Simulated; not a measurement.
# SiH4 (singlet): wB97M-V, B2PLYP, RKS PBE0 over a scan of the distance H1–H2 along a hydrogen transfer, cc-pVTZ, part 2 of 3

Gaussian basis; cc-pVTZ, all electrons in the functionals, frozen cores in the correlation of double hybrids and RPA. Earlier steps stand in the parts before.

**10. wB97M-V, 1.394 Å**

in.yaml reads:

```yaml
crystal:
  periodic: [false, false, false]
  atoms:
    - {symbol: H, position_ang: [-2.738293, 0.054876, 0.000000]}
    - {symbol: H, position_ang: [-1.344293, 0.054876, 0.000000]}
    - {symbol: Si, position_ang: [0.095707, 0.054876, 0.000000]}
    - {symbol: H, position_ang: [0.707888, -0.819409, 1.090012]}
    - {symbol: H, position_ang: [0.707888, -0.819409, -1.090012]}
basis:
  gaussian: {orbitals: cc-pVTZ}
magnetization: {spin_polarized: true, initial_magnetization: 0}
hamiltonian: {xc: {name: wB97M-V}}
output: {orbitals: {seedname: orbitals}}
```

On the command line:

```
$ dft run in.yaml --threads 1 --pin off --events-out ev --progress --plain --max-ram 2393MiB
```

The program printed, shortened:

```text
Functional definition: wB97M-V
  name "wB97M-V"
  cite "Mardirossian & Head-Gordon, J. Chem. Phys. 144, 214110 (2016) doi:10.1063/1.4952647"
  cite "Becke, J. Chem. Phys. 107, 8554 (1997) doi:10.1063/1.475007"
  cite "Vydrov & Van Voorhis, J. Chem. Phys. 133, 244103 (2010) doi:10.1063/1.3521275"
  # Of w^i u^j: cxij and so on, Table III.
[...]
  gx(w, u) = 1 - cx + cx01*u + cx10*w
[...]
      + integral(e_c_pw_mod_opposite_spin*gos(b97_w_opposite, b97_u_opposite)) + vv10(b, c)
524 factors; their error is unknown
136 factors; integrals over basis functions are off by at most 2.1e-5 eV
[...]
mean field -7937.08277069 eV, -291.6824118751 hartree, gradient 1.7e-5 eV, S^2 0.849706; 3 other end points of the search recorded, 0 dependent functions left out
reference -7937.08280984 eV, -291.6824133137 hartree; 9, 9 occupied and 81, 81 virtual orbitals, 524 factors
Total energy: -7937.08280984 eV, -291.6824133137 hartree
```

Wall time 16 s (1 thread of Arm Neoverse V2, shared host).

From the report: ⟨S²⟩ of the determinant 0.850 (pure singlet: 0.00). The determinant is far from a pure spin state, so its energy mixes those of several spin states (harmless only where they are near-degenerate, as at dissociation).

From 0.745 Å: +1.668 eV.

**11. B2PLYP, 0.693 Å**

in.yaml reads:

```yaml
crystal:
  periodic: [false, false, false]
  atoms:
    - {symbol: H, position_ang: [-2.716293, 0.054876, 0.000000]}
    - {symbol: H, position_ang: [-2.023293, 0.054876, 0.000000]}
    - {symbol: Si, position_ang: [0.117707, 0.054876, 0.000000]}
    - {symbol: H, position_ang: [0.729887, -0.819409, 1.090012]}
    - {symbol: H, position_ang: [0.729887, -0.819409, -1.090012]}
basis:
  gaussian: {orbitals: cc-pVTZ}
magnetization: {spin_polarized: true, initial_magnetization: 0}
hamiltonian: {xc: {name: B2PLYP}}
correlation: {electrons: outside_noble_gas}
```

Launched as before.

The program printed, shortened:

```text
Functional definition: B2PLYP
  name "B2PLYP"
  cite "Grimme, J. Chem. Phys. 124, 034108 (2006) doi:10.1063/1.2148954"
  cite "Becke, Phys. Rev. A 38, 3098 (1988) doi:10.1103/PhysRevA.38.3098"
  cite "Lee, Yang & Parr, Phys. Rev. B 37, 785 (1988) doi:10.1103/PhysRevB.37.785"
[...]
496 factors; integrals over basis functions are off by at most 1.9e-3 eV
[...]
mean field -7934.96447626 eV, -291.6045659903 hartree, gradient 7.3e-6 eV, S^2 0.000000; 2 other end points of the search recorded, 0 dependent functions left out
5 core orbitals not correlated: weight in the atoms' cores, before any rotation towards them, 1.000 or more for the frozen orbitals, at most 0.000 for the correlated occupied ones
reference -7934.96461136 eV, -291.6045709553 hartree; 4, 4 occupied and 81, 81 virtual orbitals, 496 factors
second order -4.93206570 eV of doubles, -0.00000000 eV of singles
Total energy: -7936.29626910 eV, -291.6535084746 hartree
```

Wall time 4.5 s (1 thread of Arm Neoverse V2, shared host).

From the report: ⟨S²⟩ of the determinant 0.000 (pure singlet: 0.00).

**12. B2PLYP, 0.745 Å**

in.yaml reads:

```yaml
crystal:
  periodic: [false, false, false]
  atoms:
    - {symbol: H, position_ang: [-2.717925, 0.054876, 0.000000]}
    - {symbol: H, position_ang: [-1.972925, 0.054876, 0.000000]}
    - {symbol: Si, position_ang: [0.116075, 0.054876, 0.000000]}
    - {symbol: H, position_ang: [0.728255, -0.819409, 1.090012]}
    - {symbol: H, position_ang: [0.728255, -0.819409, -1.090012]}
basis:
  gaussian: {orbitals: cc-pVTZ}
magnetization: {spin_polarized: true, initial_magnetization: 0}
hamiltonian: {xc: {name: B2PLYP}}
correlation: {electrons: outside_noble_gas}
```

The command is unchanged.

The program printed, shortened:

```text
Functional definition: B2PLYP
  name "B2PLYP"
  cite "Grimme, J. Chem. Phys. 124, 034108 (2006) doi:10.1063/1.2148954"
  cite "Becke, Phys. Rev. A 38, 3098 (1988) doi:10.1103/PhysRevA.38.3098"
  cite "Lee, Yang & Parr, Phys. Rev. B 37, 785 (1988) doi:10.1103/PhysRevB.37.785"
[...]
498 factors; integrals over basis functions are off by at most 1.2e-3 eV
[...]
mean field -7934.99405195 eV, -291.6056528769 hartree, gradient 9.0e-6 eV, S^2 0.000000; 2 other end points of the search recorded, 0 dependent functions left out
5 core orbitals not correlated: weight in the atoms' cores, before any rotation towards them, 1.000 or more for the frozen orbitals, at most 0.000 for the correlated occupied ones
reference -7934.99418861 eV, -291.6056578993 hartree; 4, 4 occupied and 81, 81 virtual orbitals, 498 factors
second order -4.97046703 eV of doubles, -0.00000000 eV of singles
Total energy: -7936.33621471 eV, -291.6549764487 hartree
```

It took 5 s on 1 thread of Arm Neoverse V2, shared host.

From the report: ⟨S²⟩ of the determinant 0.000 (pure singlet: 0.00).

**13. B2PLYP, 0.838 Å**

in.yaml reads:

```yaml
crystal:
  periodic: [false, false, false]
  atoms:
    - {symbol: H, position_ang: [-2.720844, 0.054876, 0.000000]}
    - {symbol: H, position_ang: [-1.882844, 0.054876, 0.000000]}
    - {symbol: Si, position_ang: [0.113156, 0.054876, 0.000000]}
    - {symbol: H, position_ang: [0.725337, -0.819409, 1.090012]}
    - {symbol: H, position_ang: [0.725337, -0.819409, -1.090012]}
basis:
  gaussian: {orbitals: cc-pVTZ}
magnetization: {spin_polarized: true, initial_magnetization: 0}
hamiltonian: {xc: {name: B2PLYP}}
correlation: {electrons: outside_noble_gas}
```

Same command.

The program printed, shortened:

```text
Functional definition: B2PLYP
  name "B2PLYP"
  cite "Grimme, J. Chem. Phys. 124, 034108 (2006) doi:10.1063/1.2148954"
  cite "Becke, Phys. Rev. A 38, 3098 (1988) doi:10.1103/PhysRevA.38.3098"
  cite "Lee, Yang & Parr, Phys. Rev. B 37, 785 (1988) doi:10.1103/PhysRevB.37.785"
[...]
502 factors; integrals over basis functions are off by at most 1.3e-3 eV
[...]
mean field -7934.83624871 eV, -291.5998537149 hartree, gradient 3.9e-6 eV, S^2 0.047140; 3 other end points of the search recorded, 0 dependent functions left out
5 core orbitals not correlated: weight in the atoms' cores, before any rotation towards them, 1.000 or more for the frozen orbitals, at most 0.000 for the correlated occupied ones
reference -7934.83638626 eV, -291.5998587697 hartree; 4, 4 occupied and 81, 81 virtual orbitals, 502 factors
second order -5.00715595 eV of doubles, -0.00000000 eV of singles
Total energy: -7936.18831836 eV, -291.6495413582 hartree
```

Run time: 6.5 s. Hardware: 1 thread of Arm Neoverse V2, shared host.

From the report: ⟨S²⟩ of the determinant 0.047 (pure singlet: 0.00).

From 0.745 Å: +0.148 eV.

**14. B2PLYP, 0.930 Å**

in.yaml reads:

```yaml
crystal:
  periodic: [false, false, false]
  atoms:
    - {symbol: H, position_ang: [-2.723731, 0.054876, 0.000000]}
    - {symbol: H, position_ang: [-1.793731, 0.054876, 0.000000]}
    - {symbol: Si, position_ang: [0.110269, 0.054876, 0.000000]}
    - {symbol: H, position_ang: [0.722449, -0.819409, 1.090012]}
    - {symbol: H, position_ang: [0.722449, -0.819409, -1.090012]}
basis:
  gaussian: {orbitals: cc-pVTZ}
magnetization: {spin_polarized: true, initial_magnetization: 0}
hamiltonian: {xc: {name: B2PLYP}}
correlation: {electrons: outside_noble_gas}
```

The command is unchanged.

The program printed, shortened:

```text
Functional definition: B2PLYP
  name "B2PLYP"
  cite "Grimme, J. Chem. Phys. 124, 034108 (2006) doi:10.1063/1.2148954"
  cite "Becke, Phys. Rev. A 38, 3098 (1988) doi:10.1103/PhysRevA.38.3098"
  cite "Lee, Yang & Parr, Phys. Rev. B 37, 785 (1988) doi:10.1103/PhysRevB.37.785"
[...]
503 factors; integrals over basis functions are off by at most 1.2e-3 eV
[...]
mean field -7934.54394644 eV, -291.5891118045 hartree, gradient 2.3e-6 eV, S^2 0.180215; 3 other end points of the search recorded, 0 dependent functions left out
5 core orbitals not correlated: weight in the atoms' cores, before any rotation towards them, 1.000 or more for the frozen orbitals, at most 0.000 for the correlated occupied ones
reference -7934.54408107 eV, -291.5891167520 hartree; 4, 4 occupied and 81, 81 virtual orbitals, 503 factors
second order -4.97142812 eV of doubles, -0.00000000 eV of singles
Total energy: -7935.88636666 eV, -291.6384448377 hartree
```

It took 4.3 s on 1 thread of Arm Neoverse V2, shared host.

From the report: ⟨S²⟩ of the determinant 0.180 (pure singlet: 0.00).

From 0.745 Å: +0.450 eV.

**15. B2PLYP, 1.023 Å**

in.yaml reads:

```yaml
crystal:
  periodic: [false, false, false]
  atoms:
    - {symbol: H, position_ang: [-2.726650, 0.054876, 0.000000]}
    - {symbol: H, position_ang: [-1.703650, 0.054876, 0.000000]}
    - {symbol: Si, position_ang: [0.107350, 0.054876, 0.000000]}
    - {symbol: H, position_ang: [0.719531, -0.819409, 1.090012]}
    - {symbol: H, position_ang: [0.719531, -0.819409, -1.090012]}
basis:
  gaussian: {orbitals: cc-pVTZ}
magnetization: {spin_polarized: true, initial_magnetization: 0}
hamiltonian: {xc: {name: B2PLYP}}
correlation: {electrons: outside_noble_gas}
```

Same command.

The program printed, shortened:

```text
Functional definition: B2PLYP
  name "B2PLYP"
  cite "Grimme, J. Chem. Phys. 124, 034108 (2006) doi:10.1063/1.2148954"
  cite "Becke, Phys. Rev. A 38, 3098 (1988) doi:10.1103/PhysRevA.38.3098"
  cite "Lee, Yang & Parr, Phys. Rev. B 37, 785 (1988) doi:10.1103/PhysRevB.37.785"
[...]
505 factors; integrals over basis functions are off by at most 1.1e-3 eV
[...]
mean field -7934.23435717 eV, -291.5777346086 hartree, gradient 1.9e-6 eV, S^2 0.388079; 4 other end points of the search recorded, 0 dependent functions left out
5 core orbitals not correlated: weight in the atoms' cores, before any rotation towards them, 1.000 or more for the frozen orbitals, at most 0.000 for the correlated occupied ones
reference -7934.23448771 eV, -291.5777394062 hartree; 4, 4 occupied and 81, 81 virtual orbitals, 505 factors
second order -4.84568823 eV of doubles, -0.00000000 eV of singles
Total energy: -7935.54282353 eV, -291.6258198608 hartree
```

Wall time 5.5 s (1 thread of Arm Neoverse V2, shared host).

From the report: ⟨S²⟩ of the determinant 0.388 (pure singlet: 0.00).

From 0.745 Å: +0.793 eV.

**16. B2PLYP, 1.116 Å**

in.yaml reads:

```yaml
crystal:
  periodic: [false, false, false]
  atoms:
    - {symbol: H, position_ang: [-2.729568, 0.054876, 0.000000]}
    - {symbol: H, position_ang: [-1.613568, 0.054876, 0.000000]}
    - {symbol: Si, position_ang: [0.104432, 0.054876, 0.000000]}
    - {symbol: H, position_ang: [0.716612, -0.819409, 1.090012]}
    - {symbol: H, position_ang: [0.716612, -0.819409, -1.090012]}
basis:
  gaussian: {orbitals: cc-pVTZ}
magnetization: {spin_polarized: true, initial_magnetization: 0}
hamiltonian: {xc: {name: B2PLYP}}
correlation: {electrons: outside_noble_gas}
```

The command is unchanged.

The program printed, shortened:

```text
Functional definition: B2PLYP
  name "B2PLYP"
  cite "Grimme, J. Chem. Phys. 124, 034108 (2006) doi:10.1063/1.2148954"
  cite "Becke, Phys. Rev. A 38, 3098 (1988) doi:10.1103/PhysRevA.38.3098"
  cite "Lee, Yang & Parr, Phys. Rev. B 37, 785 (1988) doi:10.1103/PhysRevB.37.785"
[...]
504 factors; integrals over basis functions are off by at most 1.3e-3 eV
[...]
mean field -7934.00503058 eV, -291.5693070122 hartree, gradient 6.7e-6 eV, S^2 0.599161; 3 other end points of the search recorded, 0 dependent functions left out
5 core orbitals not correlated: weight in the atoms' cores, before any rotation towards them, 1.000 or more for the frozen orbitals, at most 0.000 for the correlated occupied ones
reference -7934.00515955 eV, -291.5693117517 hartree; 4, 4 occupied and 81, 81 virtual orbitals, 504 factors
second order -4.66329893 eV of doubles, -0.00000000 eV of singles
Total energy: -7935.26425026 eV, -291.6155824818 hartree
```

Run time: 6 s. Hardware: 1 thread of Arm Neoverse V2, shared host.

From the report: ⟨S²⟩ of the determinant 0.599 (pure singlet: 0.00). The determinant is far from a pure spin state, so its energy mixes those of several spin states (harmless only where they are near-degenerate, as at dissociation).

From 0.745 Å: +1.072 eV.

**17. B2PLYP, 1.209 Å**

in.yaml reads:

```yaml
crystal:
  periodic: [false, false, false]
  atoms:
    - {symbol: H, position_ang: [-2.732487, 0.054876, 0.000000]}
    - {symbol: H, position_ang: [-1.523487, 0.054876, 0.000000]}
    - {symbol: Si, position_ang: [0.101513, 0.054876, 0.000000]}
    - {symbol: H, position_ang: [0.713693, -0.819409, 1.090012]}
    - {symbol: H, position_ang: [0.713693, -0.819409, -1.090012]}
basis:
  gaussian: {orbitals: cc-pVTZ}
magnetization: {spin_polarized: true, initial_magnetization: 0}
hamiltonian: {xc: {name: B2PLYP}}
correlation: {electrons: outside_noble_gas}
```

Same command.

The program printed, shortened:

```text
Functional definition: B2PLYP
  name "B2PLYP"
  cite "Grimme, J. Chem. Phys. 124, 034108 (2006) doi:10.1063/1.2148954"
  cite "Becke, Phys. Rev. A 38, 3098 (1988) doi:10.1103/PhysRevA.38.3098"
  cite "Lee, Yang & Parr, Phys. Rev. B 37, 785 (1988) doi:10.1103/PhysRevB.37.785"
[...]
504 factors; integrals over basis functions are off by at most 1.3e-3 eV
[...]
mean field -7933.88071005 eV, -291.5647383167 hartree, gradient 9.0e-6 eV, S^2 0.754453; 3 other end points of the search recorded, 0 dependent functions left out
5 core orbitals not correlated: weight in the atoms' cores, before any rotation towards them, 1.000 or more for the frozen orbitals, at most 0.000 for the correlated occupied ones
reference -7933.88083915 eV, -291.5647430613 hartree; 4, 4 occupied and 81, 81 virtual orbitals, 504 factors
second order -4.48732734 eV of doubles, -0.00000000 eV of singles
Total energy: -7935.09241753 eV, -291.6092677456 hartree
```

It took 6 s on 1 thread of Arm Neoverse V2, shared host.

From the report: ⟨S²⟩ of the determinant 0.754 (pure singlet: 0.00). The determinant is far from a pure spin state, so its energy mixes those of several spin states (harmless only where they are near-degenerate, as at dissociation).

From 0.745 Å: +1.244 eV.

**18. B2PLYP, 1.301 Å**

in.yaml reads:

```yaml
crystal:
  periodic: [false, false, false]
  atoms:
    - {symbol: H, position_ang: [-2.735374, 0.054876, 0.000000]}
    - {symbol: H, position_ang: [-1.434374, 0.054876, 0.000000]}
    - {symbol: Si, position_ang: [0.098626, 0.054876, 0.000000]}
    - {symbol: H, position_ang: [0.710806, -0.819409, 1.090012]}
    - {symbol: H, position_ang: [0.710806, -0.819409, -1.090012]}
basis:
  gaussian: {orbitals: cc-pVTZ}
magnetization: {spin_polarized: true, initial_magnetization: 0}
hamiltonian: {xc: {name: B2PLYP}}
correlation: {electrons: outside_noble_gas}
```

Launched as before.

The program printed, shortened:

```text
Functional definition: B2PLYP
  name "B2PLYP"
  cite "Grimme, J. Chem. Phys. 124, 034108 (2006) doi:10.1063/1.2148954"
  cite "Becke, Phys. Rev. A 38, 3098 (1988) doi:10.1103/PhysRevA.38.3098"
  cite "Lee, Yang & Parr, Phys. Rev. B 37, 785 (1988) doi:10.1103/PhysRevB.37.785"
[...]
501 factors; integrals over basis functions are off by at most 1.3e-3 eV
[...]
mean field -7933.81408407 eV, -291.5622898571 hartree, gradient 1.8e-6 eV, S^2 0.849677; 3 other end points of the search recorded, 0 dependent functions left out
5 core orbitals not correlated: weight in the atoms' cores, before any rotation towards them, 1.000 or more for the frozen orbitals, at most 0.000 for the correlated occupied ones
reference -7933.81421347 eV, -291.5622946127 hartree; 4, 4 occupied and 81, 81 virtual orbitals, 501 factors
second order -4.34759295 eV of doubles, -0.00000000 eV of singles
Total energy: -7934.98806357 eV, -291.6054328080 hartree
```

Wall time 5.5 s (1 thread of Arm Neoverse V2, shared host).

From the report: ⟨S²⟩ of the determinant 0.850 (pure singlet: 0.00). The determinant is far from a pure spin state, so its energy mixes those of several spin states (harmless only where they are near-degenerate, as at dissociation).

From 0.745 Å: +1.348 eV.

**19. B2PLYP, 1.394 Å**

in.yaml reads:

```yaml
crystal:
  periodic: [false, false, false]
  atoms:
    - {symbol: H, position_ang: [-2.738293, 0.054876, 0.000000]}
    - {symbol: H, position_ang: [-1.344293, 0.054876, 0.000000]}
    - {symbol: Si, position_ang: [0.095707, 0.054876, 0.000000]}
    - {symbol: H, position_ang: [0.707888, -0.819409, 1.090012]}
    - {symbol: H, position_ang: [0.707888, -0.819409, -1.090012]}
basis:
  gaussian: {orbitals: cc-pVTZ}
magnetization: {spin_polarized: true, initial_magnetization: 0}
hamiltonian: {xc: {name: B2PLYP}}
correlation: {electrons: outside_noble_gas}
```

The command is unchanged.

The program printed, shortened:

```text
Functional definition: B2PLYP
  name "B2PLYP"
  cite "Grimme, J. Chem. Phys. 124, 034108 (2006) doi:10.1063/1.2148954"
  cite "Becke, Phys. Rev. A 38, 3098 (1988) doi:10.1103/PhysRevA.38.3098"
  cite "Lee, Yang & Parr, Phys. Rev. B 37, 785 (1988) doi:10.1103/PhysRevB.37.785"
[...]
501 factors; integrals over basis functions are off by at most 1.3e-3 eV
[...]
mean field -7933.71804727 eV, -291.5587605699 hartree, gradient 1.7e-6 eV, S^2 0.906176; 3 other end points of the search recorded, 0 dependent functions left out
5 core orbitals not correlated: weight in the atoms' cores, before any rotation towards them, 1.000 or more for the frozen orbitals, at most 0.000 for the correlated occupied ones
reference -7933.71817671 eV, -291.5587653268 hartree; 4, 4 occupied and 81, 81 virtual orbitals, 501 factors
second order -4.24262798 eV of doubles, -0.00000000 eV of singles
Total energy: -7934.86368626 eV, -291.6008620264 hartree
```

Wall time 5.5 s (1 thread of Arm Neoverse V2, shared host).

From the report: ⟨S²⟩ of the determinant 0.906 (pure singlet: 0.00). The determinant is far from a pure spin state, so its energy mixes those of several spin states (harmless only where they are near-degenerate, as at dissociation).

From 0.745 Å: +1.473 eV.

**20. RKS PBE0, 0.693 Å**

in.yaml reads:

```yaml
crystal:
  periodic: [false, false, false]
  atoms:
    - {symbol: H, position_ang: [-2.716293, 0.054876, 0.000000]}
    - {symbol: H, position_ang: [-2.023293, 0.054876, 0.000000]}
    - {symbol: Si, position_ang: [0.117707, 0.054876, 0.000000]}
    - {symbol: H, position_ang: [0.729887, -0.819409, 1.090012]}
    - {symbol: H, position_ang: [0.729887, -0.819409, -1.090012]}
basis:
  gaussian: {orbitals: cc-pVTZ}
hamiltonian: {xc: {name: PBE0}}
```

The command is unchanged.

The program printed, shortened:

```text
Functional definition: PBE0
  name "PBE0"
  cite "Adamo & Barone, J. Chem. Phys. 110, 6158 (1999) doi:10.1063/1.478522"
  cite "Perdew, Burke & Ernzerhof, Phys. Rev. Lett. 77, 3865 (1996) doi:10.1103/PhysRevLett.77.3865"
  parent pbe
[...]
524 factors; their error is unknown
[...]
mean field -7936.17563301 eV, -291.6490751802 hartree, gradient 3.8e-5 eV, S^2 0.000000; 0 other end points of the search recorded, 0 dependent functions left out
reference -7936.17565716 eV, -291.6490760676 hartree; 9, 9 occupied and 81, 81 virtual orbitals, 524 factors
Total energy: -7936.17565716 eV, -291.6490760676 hartree
```

Wall time 0.75 s (1 thread of Arm Neoverse V2, shared host).

**21. RKS PBE0, 0.745 Å**

in.yaml reads:

```yaml
crystal:
  periodic: [false, false, false]
  atoms:
    - {symbol: H, position_ang: [-2.717925, 0.054876, 0.000000]}
    - {symbol: H, position_ang: [-1.972925, 0.054876, 0.000000]}
    - {symbol: Si, position_ang: [0.116075, 0.054876, 0.000000]}
    - {symbol: H, position_ang: [0.728255, -0.819409, 1.090012]}
    - {symbol: H, position_ang: [0.728255, -0.819409, -1.090012]}
basis:
  gaussian: {orbitals: cc-pVTZ}
hamiltonian: {xc: {name: PBE0}}
```

Same command.

The program printed, shortened:

```text
Functional definition: PBE0
  name "PBE0"
  cite "Adamo & Barone, J. Chem. Phys. 110, 6158 (1999) doi:10.1063/1.478522"
  cite "Perdew, Burke & Ernzerhof, Phys. Rev. Lett. 77, 3865 (1996) doi:10.1103/PhysRevLett.77.3865"
  parent pbe
[...]
524 factors; their error is unknown
[...]
mean field -7936.23805769 eV, -291.6513692446 hartree, gradient 4.5e-5 eV, S^2 0.000000; 0 other end points of the search recorded, 0 dependent functions left out
reference -7936.23808218 eV, -291.6513701449 hartree; 9, 9 occupied and 81, 81 virtual orbitals, 524 factors
Total energy: -7936.23808218 eV, -291.6513701449 hartree
```

Wall time 0.72 s (1 thread of Arm Neoverse V2, shared host).

**22. RKS PBE0, 0.838 Å**

in.yaml reads:

```yaml
crystal:
  periodic: [false, false, false]
  atoms:
    - {symbol: H, position_ang: [-2.720844, 0.054876, 0.000000]}
    - {symbol: H, position_ang: [-1.882844, 0.054876, 0.000000]}
    - {symbol: Si, position_ang: [0.113156, 0.054876, 0.000000]}
    - {symbol: H, position_ang: [0.725337, -0.819409, 1.090012]}
    - {symbol: H, position_ang: [0.725337, -0.819409, -1.090012]}
basis:
  gaussian: {orbitals: cc-pVTZ}
hamiltonian: {xc: {name: PBE0}}
```

Same command.

The program printed, shortened:

```text
Functional definition: PBE0
  name "PBE0"
  cite "Adamo & Barone, J. Chem. Phys. 110, 6158 (1999) doi:10.1063/1.478522"
  cite "Perdew, Burke & Ernzerhof, Phys. Rev. Lett. 77, 3865 (1996) doi:10.1103/PhysRevLett.77.3865"
  parent pbe
[...]
524 factors; their error is unknown
[...]
mean field -7936.14206550 eV, -291.6478415967 hartree, gradient 6.1e-5 eV, S^2 0.000000; 0 other end points of the search recorded, 0 dependent functions left out
reference -7936.14209024 eV, -291.6478425059 hartree; 9, 9 occupied and 81, 81 virtual orbitals, 524 factors
Total energy: -7936.14209024 eV, -291.6478425059 hartree
```

Wall time 0.75 s (1 thread of Arm Neoverse V2, shared host).

From 0.745 Å: +0.096 eV.

[end of part 2 of 3]
